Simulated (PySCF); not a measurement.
PySCF input (TPSSh/def2-TZVPD):

```python
from pyscf import gto, scf, dft

mol = gto.M(
    atom='''
    C    -0.50076219   -0.28146886    0.18228277
    N     0.63541505    0.21282904   -0.13431407
    H    -1.44333219    0.19900991   -0.15349818
    ''',
    basis='def2-tzvpd',
    charge=0,
    spin=2,
    verbose=4,
)

mf = dft.UKS(mol, xc='tpssh').density_fit(auxbasis='def2-universal-jkfit')
mf.grids.level = 3
mf.conv_tol = 1e-9
mf.max_cycle = 100
mf.max_memory = 1500
mf.kernel()
if not mf.converged:
    mf = mf.newton()
    mf.kernel(mf.make_rdm1())
for _ in range(2):
    mo, _, stable, _ = mf.stability(return_status=True)
    if stable:
        break
    mf.kernel(mf.make_rdm1(mo, mf.mo_occ))
mf.analyze()
```

Output:

```
PySCF version 2.14.0

[INPUT] verbose = 4
[INPUT] num. atoms = 3
[INPUT] num. electrons = 14
[INPUT] charge = 0
[INPUT] spin (= nelec alpha-beta = 2S) = 2
[INPUT] symmetry False subgroup None
[INPUT] Mole.unit = angstrom
[INPUT] Symbol           X                Y                Z      unit          X                Y                Z       unit  Magmom
[INPUT]  1 C     -0.500762190000  -0.281468860000   0.182282770000 AA   -0.946303392637  -0.531899057994   0.344464512527 Bohr   0.0
[INPUT]  2 N      0.635415050000   0.212829040000  -0.134314070000 AA    1.200760419927   0.402188596954  -0.253816806976 Bohr   0.0
[INPUT]  3 H     -1.443332190000   0.199009910000  -0.153498180000 AA   -2.727502545869   0.376074225974  -0.290069520819 Bohr   0.0

nuclear repulsion = 22.021534702805
number of shells = 31
number of NR pGTOs = 115
number of NR cGTOs = 83
basis = def2-tzvpd
ecp = {}

******** <class 'pyscf.df.df_jk.DFUKS'> ********
method = DFUKS
initial guess = minao
damping factor = 0
level_shift factor = 0
DIIS = <class 'pyscf.scf.diis.CDIIS'>
diis_start_cycle = 1
diis_space = 8
diis_damp = 0
SCF conv_tol = 1e-09
SCF conv_tol_grad = None
SCF max_cycles = 100
direct_scf = False
number electrons alpha = 8  beta = 6
XC library pyscf.dft.libxc version 7.1.2
    S. Lehtola, C. Steigemann, M. J. T. Oliveira, and M. A. L. Marques,  SoftwareX 7, 1–5 (2018)
XC functionals = tpssh
    V. N. Staroverov, G. E. Scuseria, J. Tao, and J. P. Perdew,  J. Chem. Phys. 119, 12129 (2003)
radial grids:
    Treutler-Ahlrichs [JCP 102, 346 (1995); DOI:10.1063/1.469408] (M4) radial grids

becke partition: Becke, JCP 88, 2547 (1988); DOI:10.1063/1.454033
pruning grids: <function nwchem_prune>
grids dens level: 3
symmetrized grids: False
atomic radii adjust function: <function treutler_atomic_radii_adjust>
small_rho_cutoff = 0
Set gradient conv threshold to 3.16228e-05
tot grids = 37832
******** <class 'pyscf.df.df.DF'> ********
auxbasis = def2-universal-jkfit
init E= -93.3494140447001
  alpha nocc = 8  HOMO = -0.137181132290529  LUMO = -0.0680041352359879
  beta  nocc = 6  HOMO = -0.339248117208842  LUMO = -0.330903835980731

WARN: HOMO -0.137181132290529 >= LUMO -0.330903835980731

cycle= 1 E= -93.2861753991972  delta_E= 0.0632  |g|= 0.134  |ddm|= 1.04
  alpha nocc = 8  HOMO = -0.216202281688162  LUMO = -0.0481576234100664
[...]
WARN: HOMO -0.217967332530826 >= LUMO -0.228303015586178

Extra cycle  E= -93.2990961880839  delta_E= 2.94e-12  |g|= 2.96e-06  |ddm|= 3.03e-06
converged SCF energy = -93.2990961880839  <S^2> = 2.0047765  2S+1 = 3.0031827
uhf_internal: lowest eigs of H = [0.03835616 0.14529887 0.21443684]
<class 'pyscf.df.df_jk.DFUKS'> wavefunction is stable in the internal stability analysis
**** SCF Summaries ****
Total Energy =                         -93.299096188083922
Nuclear Repulsion Energy =              22.021534702805024
One-electron Energy =                 -168.821087112066323
Two-electron Energy =                   53.500456221177373
Two-electron Coulomb Energy =           66.070538837803227
DFT Exchange-Correlation Energy =      -12.570082616625852
HOMO-LUMO gap [eV] =                    -0.281248261399563
**** MO energy ****
                             alpha | beta                alpha | beta
MO #1   energy= -14.3176874764923  | -14.2951037358398  occ= 1 | 1
MO #2   energy= -10.2161886059428  | -10.2005928089552  occ= 1 | 1
MO #3   energy= -0.91548274915155  | -0.859940923862624 occ= 1 | 1
MO #4   energy= -0.584942059434333 | -0.539769927495811 occ= 1 | 1
MO #5   energy= -0.426824853922454 | -0.369212612736469 occ= 1 | 1
MO #6   energy= -0.390266844865174 | -0.333112002709115 occ= 1 | 1
MO #7   energy= -0.354431933487234 | -0.228303015586178 occ= 1 | 0
MO #8   energy= -0.217967332530826 | -0.0484942381148921 occ= 1 | 0
MO #9   energy= -0.0667232195119354 | -0.0373060018850563 occ= 0 | 0
MO #10  energy= 0.0146097162985512 | 0.0287611333943651 occ= 0 | 0
MO #11  energy= 0.0651575374509573 | 0.0772614358596186 occ= 0 | 0
MO #12  energy= 0.0882215342394091 | 0.116606369463046  occ= 0 | 0
MO #13  energy= 0.146345642440132  | 0.155248714609915  occ= 0 | 0
MO #14  energy= 0.151912095024591  | 0.162711477128191  occ= 0 | 0
MO #15  energy= 0.163020481734809  | 0.18376245289442   occ= 0 | 0
MO #16  energy= 0.17788492363859   | 0.191328535239397  occ= 0 | 0
MO #17  energy= 0.188593643870047  | 0.212334196368695  occ= 0 | 0
MO #18  energy= 0.210447838021805  | 0.221193423430592  occ= 0 | 0
MO #19  energy= 0.229960859078771  | 0.256741507236878  occ= 0 | 0
MO #20  energy= 0.285530588438686  | 0.299570079307139  occ= 0 | 0
MO #21  energy= 0.288213033245498  | 0.306763997491271  occ= 0 | 0
MO #22  energy= 0.315454008881882  | 0.342179164592917  occ= 0 | 0
MO #23  energy= 0.33104131893273   | 0.345365101316281  occ= 0 | 0
MO #24  energy= 0.345655997418504  | 0.379874363631857  occ= 0 | 0
MO #25  energy= 0.377859466119754  | 0.396357810352759  occ= 0 | 0
MO #26  energy= 0.391956752399021  | 0.400895992713522  occ= 0 | 0
MO #27  energy= 0.428264376115341  | 0.440088112282929  occ= 0 | 0
MO #28  energy= 0.440617119271897  | 0.460495532781116  occ= 0 | 0
MO #29  energy= 0.488871347716646  | 0.511156033606532  occ= 0 | 0
MO #30  energy= 0.575493647285145  | 0.593677628588271  occ= 0 | 0
MO #31  energy= 0.605935295726746  | 0.633328127890099  occ= 0 | 0
MO #32  energy= 0.644043456252687  | 0.674837832903006  occ= 0 | 0
MO #33  energy= 0.665298397632207  | 0.679836928747231  occ= 0 | 0
MO #34  energy= 0.679535066106747  | 0.733154484716337  occ= 0 | 0
MO #35  energy= 0.755980442753844  | 0.790770070585827  occ= 0 | 0
MO #36  energy= 0.777367394507403  | 0.798155852227101  occ= 0 | 0
MO #37  energy= 0.811641117750451  | 0.854742619512766  occ= 0 | 0
MO #38  energy= 0.898680815210966  | 0.928726832423653  occ= 0 | 0
MO #39  energy= 0.988544662391227  | 1.03152494438449   occ= 0 | 0
MO #40  energy= 1.11020193275658   | 1.14781079966065   occ= 0 | 0
MO #41  energy= 1.28653450338205   | 1.33834343623157   occ= 0 | 0
MO #42  energy= 1.30216774500002   | 1.35565831991994   occ= 0 | 0
MO #43  energy= 1.42007156865648   | 1.44485619674522   occ= 0 | 0
MO #44  energy= 1.43098224865372   | 1.48632211958555   occ= 0 | 0
MO #45  energy= 1.46796222484095   | 1.55002416346132   occ= 0 | 0
MO #46  energy= 1.53588321515518   | 1.55495852231242   occ= 0 | 0
MO #47  energy= 1.61650497787333   | 1.63964143536234   occ= 0 | 0
MO #48  energy= 1.71159505070301   | 1.74467514051119   occ= 0 | 0
MO #49  energy= 1.87731761671833   | 1.91015874166648   occ= 0 | 0
MO #50  energy= 1.87947771507701   | 1.92189465871226   occ= 0 | 0
MO #51  energy= 2.02591935298316   | 2.08631755350974   occ= 0 | 0
MO #52  energy= 2.29477404872333   | 2.34176924542979   occ= 0 | 0
MO #53  energy= 2.31045133081628   | 2.34845851872268   occ= 0 | 0
MO #54  energy= 2.33095351917333   | 2.37869148935822   occ= 0 | 0
MO #55  energy= 2.39965776613396   | 2.47606462196409   occ= 0 | 0
MO #56  energy= 2.60801545947779   | 2.66204426367085   occ= 0 | 0
MO #57  energy= 2.64959108133692   | 2.70473786905616   occ= 0 | 0
MO #58  energy= 2.76004073361932   | 2.81868766183796   occ= 0 | 0
MO #59  energy= 2.83596272874868   | 2.90113495854786   occ= 0 | 0
MO #60  energy= 2.97298365498274   | 3.0188271735696    occ= 0 | 0
MO #61  energy= 3.00166642430044   | 3.06544028123869   occ= 0 | 0
MO #62  energy= 3.00385540358649   | 3.09688313847634   occ= 0 | 0
MO #63  energy= 3.0712609319949    | 3.12812773808342   occ= 0 | 0
MO #64  energy= 3.18245533210173   | 3.2462071775602    occ= 0 | 0
MO #65  energy= 3.2891564821751    | 3.33730687352357   occ= 0 | 0
MO #66  energy= 3.38125421990656   | 3.45554096660548   occ= 0 | 0
MO #67  energy= 3.5287505328953    | 3.58447043790559   occ= 0 | 0
MO #68  energy= 3.77273852987926   | 3.83286706236172   occ= 0 | 0
MO #69  energy= 3.88559660933497   | 3.95388067505428   occ= 0 | 0
MO #70  energy= 3.91192068441526   | 3.97889084592063   occ= 0 | 0
MO #71  energy= 4.10545719262978   | 4.18896821457737   occ= 0 | 0
MO #72  energy= 4.3111681616685    | 4.37934478926625   occ= 0 | 0
MO #73  energy= 4.55974643527392   | 4.64855992491309   occ= 0 | 0
MO #74  energy= 4.63294953173353   | 4.7308669736073    occ= 0 | 0
MO #75  energy= 4.6503637850775    | 4.74533115685595   occ= 0 | 0
MO #76  energy= 4.75405307195573   | 4.80377523733197   occ= 0 | 0
MO #77  energy= 4.8313979256647    | 4.94402618333136   occ= 0 | 0
MO #78  energy= 5.24407290074858   | 5.29672406692232   occ= 0 | 0
MO #79  energy= 5.24437373441668   | 5.32301734535947   occ= 0 | 0
MO #80  energy= 5.27930084488428   | 5.35371692608364   occ= 0 | 0
MO #81  energy= 5.46320228421735   | 5.5232982598021    occ= 0 | 0
MO #82  energy= 22.2565010851291   | 22.2817932291844   occ= 0 | 0
MO #83  energy= 31.9937424219938   | 32.0225635070332   occ= 0 | 0

To work with the spin densities directly, `use mulliken_meta_spin()` only printing them here.

 ** Mulliken spin pop alpha/beta on meta-lowdin orthogonal AOs **
 ** Mulliken Spin Density (per AO)  **
spin_pop of  0 C 1s       -0.00001
spin_pop of  0 C 2s        0.18615
spin_pop of  0 C 3s        0.00544
spin_pop of  0 C 4s       -0.00004
spin_pop of  0 C 5s       -0.00003
spin_pop of  0 C 6s        0.00001
spin_pop of  0 C 2px      -0.00806
spin_pop of  0 C 2py       0.48917
spin_pop of  0 C 2pz       0.22827
spin_pop of  0 C 3px       0.00043
spin_pop of  0 C 3py       0.00044
spin_pop of  0 C 3pz       0.00017
spin_pop of  0 C 4px       0.00005
spin_pop of  0 C 4py      -0.00004
spin_pop of  0 C 4pz      -0.00003
spin_pop of  0 C 3dxy      0.00041
```
